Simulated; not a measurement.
# CP (doublet): trial inputs and their diagnosis at distance C1–P2 = 1.908 Å

4 inputs are run for CP (doublet) as typed; the log has to tell whether the result can be used and what must change.

Computed with an electronic-structure code, Gaussian basis. Level: the settings change from run to run.

26 further runs of the same task are left out: 10 for a known fault of the program, 13 that didn't finish, 3 set aside as unsound or not needed.

### Step 1. The system

The geometry derives from a PBE0/def2-TZVP stationary point (not a proven minimum). One bond is set to the value named and the two fragments are kept rigid.

2 atoms, charge 0, spin multiplicity 2.

Atoms are counted from 1 here; the program's logs count them from 0.

Bond lengths: C1–P2 1.908 Å.

Geometry (Å):

```tsv
atom	x (Å)	y (Å)	z (Å)
C1	0.00000	0.00000	0.00000
P2	0.00000	0.00000	1.90800
```

### Step 2. Input 1

Contents of in.yaml:

```yaml
crystal:
  periodic: [false, false, false]
  atoms:
    - {symbol: C, position_ang: [0.000000, 0.000000, 0.000000]}
    - {symbol: P, position_ang: [0.000000, 0.000000, 1.908000]}
basis:
  gaussian: {orbitals: 6-31G}
magnetization: {spin_polarized: false, initial_magnetization: 1}
correlation: {method: fic_mrcisd_q_relaxed, electrons: outside_noble_gas, active_space: {window: {electrons: 1, orbitals: 2}, states: [{multiplicity: 2, weights: [1, 1, 1, 1]}], root: 0}}
accuracy: high
```

Run with:

```bash
> dft run in.yaml --threads 1 --pin off --events-out ev --progress --plain --max-ram 2393MiB
```

Output:

```text
Functional definition: HF
  name "HF"
  cite "Fock, Z. Phys. 61, 126 (1930) doi:10.1007/BF01340294"
  parent pbe
  exchange = exact_x
  correlation = 0
459 factors; integrals over basis functions are off by at most 3.6e-9 eV
mean field evaluation 1: about -10294.8251 eV, gradient 7.4e0 eV
mean field evaluation 2: about -10294.8783 eV, gradient 7.5e0 eV
mean field evaluation 4: about -10295.1813 eV, gradient 2.8e0 eV
mean field evaluation 8: about -10295.2714 eV, gradient 3.3e-1 eV
mean field evaluation 16: about -10295.2783 eV, gradient 1.5e-5 eV
mean field evaluation 32: about -10294.4777 eV, gradient 2.6e-8 eV
mean field evaluation 64: about -10294.7204 eV, gradient 1.2e0 eV
mean field evaluation 96: about -10294.8744 eV, gradient 7.5e0 eV
mean field -10295.27828039 eV, -378.3444984142 hartree, gradient 2.9e-8 eV, S^2 0.750000; 8 other end points of the search recorded, 0 dependent functions left out
reference -10295.27828039 eV, -378.3444984142 hartree; 11, 10 occupied and 11, 12 virtual orbitals, 459 factors
Error: 4 states are sought, and the space of determinants holds 2 states of this symmetry and spin
```

Wall time 0.36 s (1 thread of AMD EPYC 9B14, shared host).

Diagnosis: The run stopped with an error. It says: «4 states are sought, and the space of determinants holds 2 states of this symmetry and spin». Cure: ask for fewer states or enlarge the space.

### Step 3. Input 2

Contents of in.yaml:

```yaml
crystal:
  periodic: [false, false, false]
  atoms:
    - {symbol: C, position_ang: [0.000000, 0.000000, 0.000000]}
    - {symbol: P, position_ang: [0.000000, 0.000000, 1.908000]}
basis:
  gaussian: {orbitals: cc-pVDZ}
magnetization: {spin_polarized: false, initial_magnetization: 1}
correlation: {active_space: {window: {electrons: 1, orbitals: 2}, states: [{multiplicity: 2, weights: [1, 1, 1, 0.5]}], root: 0}}
output: {forces: true}
```

Launched as before.

Output:

```text
Functional definition: HF
  name "HF"
  cite "Fock, Z. Phys. 61, 126 (1930) doi:10.1007/BF01340294"
  parent pbe
  exchange = exact_x
  correlation = 0
573 factors; integrals over basis functions are off by at most 1.1e-7 eV
mean field evaluation 1: about -10296.4729 eV, gradient 7.0e0 eV
mean field evaluation 2: about -10296.4749 eV, gradient 7.0e0 eV
mean field evaluation 4: about -10296.8440 eV, gradient 1.2e0 eV
mean field evaluation 8: about -10296.8884 eV, gradient 1.7e-1 eV
mean field evaluation 16: about -10295.5505 eV, gradient 7.2e0 eV
mean field evaluation 32: about -10295.8951 eV, gradient 8.0e-1 eV
mean field -10296.88928985 eV, -378.4037019199 hartree, gradient 1.0e-6 eV, S^2 0.750000; 6 other end points of the search recorded, 0 dependent functions left out
reference -10296.88928985 eV, -378.4037019199 hartree; 11, 10 occupied and 21, 22 virtual orbitals, 573 factors
Error: 4 states are sought, and the space of determinants holds 2 states of this symmetry and spin
```

Run time: 0.36 s. Hardware: 1 thread of AMD EPYC 9B14, shared host.

**Diagnosis.** The run stopped with an error. It says: «4 states are sought, and the space of determinants holds 2 states of this symmetry and spin». Cure: ask for fewer states or enlarge the space.

### Step 4. Input 3

Contents of in.yaml:

```yaml
crystal:
  periodic: [false, false, false]
  atoms:
    - {symbol: C, position_ang: [0.000000, 0.000000, 0.000000]}
    - {symbol: P, position_ang: [0.000000, 0.000000, 1.908000]}
basis:
  gaussian: {orbitals: 6-31G}
magnetization: {spin_polarized: false, initial_magnetization: 2}
correlation: {method: ccsdt, electrons: valence}
output: {forces: true}
```

Launched as before.

Output:

```text
Error: a molecule whose nuclei and cores have a total charge of 21 cannot have a net charge of 0 together with 2 unpaired electrons
```

Wall time 0.03 s (1 thread of AMD EPYC 9B14, shared host).

Diagnosis: The run was refused. The number of unpaired electrons doesn't fit the electron count. Fix: make charge and initial_magnetization agree.

### Step 5. Input 4

Contents of in.yaml:

```yaml
crystal:
  periodic: [false, false, false]
  atoms:
    - {symbol: C, position_ang: [0.300000, 0.000000, 1.908000]}
    - {symbol: P, position_ang: [0.000000, 0.000000, 1.908000]}
basis:
  gaussian: {orbitals: 6-31G}
magnetization: {spin_polarized: false, initial_magnetization: 1}
hamiltonian: {pseudopotentials: {relativity: scalar}}
correlation: {method: fic_mrcisd_q, electrons: valence, active_space: {window: {electrons: 1, orbitals: 8}}}
```

Same command.

Output (excerpt; [...] marks lines left out):

```text
Functional definition: HF
  name "HF"
  cite "Fock, Z. Phys. 61, 126 (1930) doi:10.1007/BF01340294"
  parent pbe
[...]
276 factors; integrals over basis functions are off by at most 3.8e-5 eV
[...]
a density is far from that of the atoms, so the factors are made again for it
304 factors; integrals over basis functions are off by at most 5.0e-6 eV
[...]
mean field -9223.05503293 eV, -338.9410208488 hartree, gradient 1.4e-6 eV, S^2 0.750000; 3 other end points of the search recorded, 0 dependent functions left out
reference -9223.05503293 eV, -338.9410208488 hartree; 11, 10 occupied and 11, 12 virtual orbitals, 304 factors
state -9223.05503293 eV, -338.9410208488 hartree
contracted CI cycle   1: correlation 0.00000000 eV, 0.0000000000 hartree, residual 1.05e1 eV
contracted CI cycle   2: correlation -1.53628460 eV, -0.0564574176 hartree, residual 1.90e0 eV
contracted CI cycle   3: correlation -1.61590091 eV, -0.0593832633 hartree, residual 5.23e-1 eV
contracted CI cycle   4: correlation -1.62131645 eV, -0.0595822806 hartree, residual 1.19e-1 eV
contracted CI cycle   5: correlation -1.62155938 eV, -0.0595912081 hartree, residual 2.51e-2 eV
contracted CI cycle   6: correlation -1.62157083 eV, -0.0595916288 hartree, residual 5.83e-3 eV
contracted CI cycle   7: correlation -1.62157142 eV, -0.0595916504 hartree, residual 1.20e-3 eV
state -9223.05503293 eV, -338.9410208488 hartree; corrected -9224.72581301 eV, -339.0024208845 hartree
WARN: 7 active orbitals are nearly empty or full. The corrections depend on them more than the energy does, and are more stable in an active space without them
Total energy: -9224.72581301 eV, -339.0024208845 hartree
Relativity: scalar
```

It took 1.2 s on 1 thread of AMD EPYC 9B14, shared host.

**Diagnosis.** The run converged, which proves nothing about the input. One atom lies on top of another. The shortest distance is 0.30 Å, against 1.91 Å in the geometry of step 1. Its energy belongs to another geometry. To mend it, restore its position.

### Step 6. Summary

```tsv
input	level	ended	cause	time
1	MRCISD+Q(relaxed)(1,2)/6-31G	stopped by an error	4 states are sought, and the space of determinants holds 2 states of this symmetry and spin	0.36 s
2	CASSCF(1,2)/cc-pVDZ	stopped by an error	4 states are sought, and the space of determinants holds 2 states of this symmetry and spin	0.36 s
3	CCSDT on ROHF/6-31G	refused	the number of unpaired electrons doesn't fit the electron count	0.03 s
4	MRCISD+Q(1,8)/6-31G	converged	one atom lies on top of another	1.2 s
```

2 stopped by an error, 1 refused, 1 converged. The input that converges on a wrong geometry or spin is the dangerous one: no error points at it, so geometry and ⟨S²⟩ have to be checked.
